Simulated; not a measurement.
# NH₄+ (singlet): trial inputs and their diagnosis

1 input is run for NH₄+ (singlet) as typed; the log has to tell whether the result can be used and what must change.

Program: an electronic-structure code, Gaussian basis. Level of theory: the settings change from run to run. These are calculated values, not measurements.

## Step 1: The system

The geometry is a PBE0/def2-TZVP stationary point (not a proven minimum).

5 atoms, charge 1, spin multiplicity 1.

Atoms are counted from 1 here; the program's logs count them from 0.

Bond lengths: N1–H2 1.024 Å, N1–H3 1.024 Å, N1–H4 1.024 Å, N1–H5 1.024 Å. Angles: H2–N1–H3 109.5°, H2–N1–H4 109.5°, H2–N1–H5 109.5°, H3–N1–H4 109.5°, H3–N1–H5 109.5°, H4–N1–H5 109.5°.

## Step 2: Input 1

in.yaml reads:

```yaml
crystal:
  periodic: [false, false, false]
  atoms:
    - {symbol: N, position_ang: [0.000000, 0.000000, 0.000000]}
    - {symbol: H, position_ang: [1.115571, 1.119273, 1.115327]}
    - {symbol: H, position_ang: [-1.120443, -1.111608, 1.118105]}
    - {symbol: H, position_ang: [-1.113001, 1.114163, -1.122986]}
    - {symbol: H, position_ang: [1.117873, -1.121828, -1.110446]}
basis:
  gaussian: {orbitals: "6-31G*"}
total_charge: 1
magnetization: {spin_polarized: false}
correlation: {method: bccd_t, electrons: outside_noble_gas}
output: {forces: true}
```

On the command line:

```
$ dft run in.yaml --threads 1 --pin off --events-out ev --progress --plain --max-ram 2176MiB
```

Standard output, shortened:

```text
Functional definition: HF
  name "HF"
  cite "Fock, Z. Phys. 61, 126 (1930) doi:10.1007/BF01340294"
  parent pbe
[...]
263 factors; integrals over basis functions are off by at most 2.7e-4 eV
[...]
mean field -1519.16942661 eV, -55.8284466979 hartree, gradient 2.3e-6 eV, S^2 0.000000; 2 other end points of the search recorded, 0 dependent functions left out; unrestricted orbitals would lower it
determinant -1519.16942661 eV, -55.8284466979 hartree, with singles and doubles -1527.86542489 eV, -56.1480187404 hartree
determinant -1512.86929218 eV, -55.5969210281 hartree, with singles and doubles -1525.25279057 eV, -56.0520061999 hartree
[...]
unrestricted determinant -1522.81135378 eV, -55.9622850529 hartree, S^2 2.2932
1 core orbitals not correlated: weight in the atoms' cores, before any rotation towards them, 1.000 or more for the frozen orbitals, at most 0.000 for the correlated occupied ones
reference -1519.16942661 eV, -55.8284466979 hartree; 4, 4 occupied and 18, 18 virtual orbitals, 263 factors
second order -8.16395127 eV of doubles, -0.00000000 eV of singles
cycle   1  -8.59815926 eV  change    9.8e-2 eV  update   3.3e-2
[...]
cycle  10  -8.65997610 eV  change   -1.2e-7 eV  update   1.7e-6
perturbative correction -0.72584928 eV, -0.0266744691 hartree
WARN: the results are in doubt because among natural orbitals full CI differs from the method by -0.083 eV
[...]
Total energy: -1528.55525199 eV, -56.1733694187 hartree
Atom 0 at     0.000000     0.000000     0.000000 Å, force    -0.000000    -0.000000     0.000008 eV/Å
Atom 1 at     1.115571     1.119273     1.115327 Å, force    -1.647443    -1.652910    -1.647084 eV/Å
Atom 2 at    -1.120443    -1.111608     1.118105 Å, force     1.654638     1.641591    -1.651186 eV/Å
Atom 3 at    -1.113001     1.114163    -1.122986 Å, force     1.643645    -1.645362     1.658390 eV/Å
Atom 4 at     1.117873    -1.121828    -1.110446 Å, force    -1.650840     1.656681     1.639872 eV/Å
Dipole moment:    -0.000000    -0.000000     0.000000 e Å
In doubt: among natural orbitals full CI differs from the method by -0.083 eV
```

Wall time 0.51 s (1 thread of Intel Xeon 6975P-C, shared host).

**Diagnosis.** The run converged, which proves nothing about the input. The coordinates are scaled by the bohr-ångström factor. The shortest distance is 1.93 Å, against 1.02 Å in the geometry of step 1. Its energy belongs to another geometry. To mend it, restore the coordinates in ångström.

## Step 3: How the runs ended

| input | level | ended | cause | time |
| --- | --- | --- | --- | --- |
| 1 | BCCD(T) on RHF/6-31G* | converged | the coordinates are scaled by the bohr-ångström factor | 0.51 s |

1 converged. The input that converges on a wrong geometry or spin is the dangerous one: no error points at it, so geometry and ⟨S²⟩ have to be checked.
